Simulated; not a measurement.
# The cluster CuO2−: inputs that go wrong

2 inputs were typed for the cluster CuO2−. Each is run as it stands; the log then has to tell whether the result can be used.

Computed with an electronic-structure code, Gaussian basis. Level: the settings change from run to run.

1 further run of the same task is left out (it didn't finish). Runs told in other sessions of the task aren't counted.

## 1. The geometry

The geometry comes from an earlier relaxation with r2SCAN-D4 in a triple-zeta def2 set; it is a stationary point.

3 atoms, charge -1, spin multiplicity 1.

Atoms are counted from 1 here; the program's logs count them from 0.

Bond lengths: Cu1–O2 1.681 Å, Cu1–O3 1.681 Å. Angles: O2–Cu1–O3 166.3°.

## 2. Attempt 1

in.yaml reads:

```yaml
crystal:
  periodic: [false, false, false]
  atoms:
    - {symbol: Cu, position_ang: [0.061859, 0.224657, -0.243969]}
    - {symbol: O, position_ang: [1.192537, -1.153292, -0.376635]}
    - {symbol: O, position_ang: [-1.138251, 1.061374, 0.676421]}
basis:
  gaussian: {orbitals: STO-3G}
total_charge: -1
hamiltonian: {xc: {name: PBEsol}, pseudopotentials: {relativity: scalar}}
scf: {lower_state_search: full}
relax: {f_tol: 0.001, max_steps: 1}
```

Launch:

```
$ dft run in.yaml --threads 4 --pin off --events-out ev --progress --plain --max-ram 3916MiB
```

The log of the run:

```text
Functional definition: PBEsol
  name "PBEsol"
  cite "Perdew et al., Phys. Rev. Lett. 100, 136406 (2008) doi:10.1103/PhysRevLett.100.136406"
  cite "Perdew, Burke & Ernzerhof, Phys. Rev. Lett. 77, 3865 (1996) doi:10.1103/PhysRevLett.77.3865"
  parent pbesol
  exchange = pbesol_x
  correlation = pbesol_c
312 factors; integrals over basis functions are off by at most 3.7e-4 eV
mean field evaluation 1: about -47771.4704 eV, gradient 1.1e2 eV
mean field evaluation 2: about -47771.2893 eV, gradient 1.1e2 eV
mean field evaluation 4: about -48307.8628 eV, gradient 7.7e1 eV
mean field evaluation 8: about -48361.5544 eV, gradient 1.2e2 eV
mean field evaluation 16: about -48406.4713 eV, gradient 3.0e-1 eV
mean field evaluation 32: about -48406.4548 eV, gradient 2.0e-5 eV
mean field evaluation 64: about -48406.1183 eV, gradient 6.2e-3 eV
mean field evaluation 96: about -48403.5916 eV, gradient 2.8e1 eV
mean field evaluation 128: about -48406.4347 eV, gradient 2.9e-1 eV
mean field evaluation 160: about -48406.4008 eV, gradient 9.1e-1 eV
mean field evaluation 192: about -48406.3229 eV, gradient 2.2e0 eV
a density is far from that of the atoms, so the factors are made again for it
335 factors; integrals over basis functions are off by at most 1.6e-5 eV
mean field -48406.45463452 eV, -1778.9043967452 hartree, gradient 2.9e-6 eV, S^2 0.000000; 0 other end points of the search recorded, 0 dependent functions left out
the calculation of the forces begins
reference -48406.45465603 eV, -1778.9043975358 hartree; 23, 23 occupied and 5, 5 virtual orbitals, 335 factors
relax step   1: F+E_penalty+E_count = -48406.45463452 eV  Δ(F+E_penalty+E_count) = +0.000e0 eV  max|allowed force component| = 6.062e0 eV/Å  Δτ_max = 0.0000 Å  (899 SCF iters, accepted)
Error: geometry relaxation did not converge after 1 steps: max|allowed force component| = 6.06e0 eV/Å (threshold 1.0e-3). Raise `relax.max_steps` over both its present limit and 1, loosen `relax.f_tol`, or start from a geometry closer to equilibrium. Where this run's directory can be resumed (`checkpoint.write`), a resume goes on for up to `relax.max_steps` more
```

Wall time 2.8 s (4 threads of Arm Neoverse V1, shared host).

What is wrong: It stopped unconverged. The relaxation is allowed too few steps for its threshold. The start was also shaken off the relaxed geometry, so there is far to go. To mend it, raise relax.max_steps.

## 3. Attempt 2

in.yaml reads:

```yaml
crystal:
  periodic: [false, false, false]
  atoms:
    - {symbol: Cu, position_ang: [-0.036664, 0.035074, -0.123268]}
    - {symbol: O, position_ang: [1.208307, -1.000816, -0.572044]}
    - {symbol: O, position_ang: [-1.171643, 0.965752, 0.695312]}
basis:
  gaussian: {orbitals: cc-pVTZ}
total_charge: -1
hamiltonian: {xc: {name: revPBE}}
scf: {max_iter: 3}
output: {forces: true}
```

The command is unchanged.

The log of the run:

```text
Error: invalid value for `basis.gaussian`: such a run doesn't read scf.max_iter; remove what it names
```

It took 0.05 s on 4 threads of Arm Neoverse V1, shared host.

Diagnosis: The program refused the input. The input holds a key that doesn't belong there. 

## 4. How the tries ended

```tsv
attempt	level	ended	cause	time
1	PBEsol/STO-3G	not converged	the relaxation is allowed too few steps for its threshold	2.8 s
2	revPBE/cc-pVTZ	refused	the input holds a key that doesn't belong there	0.05 s
```

1 not converged, 1 refused. A refusal costs next to no computing time.
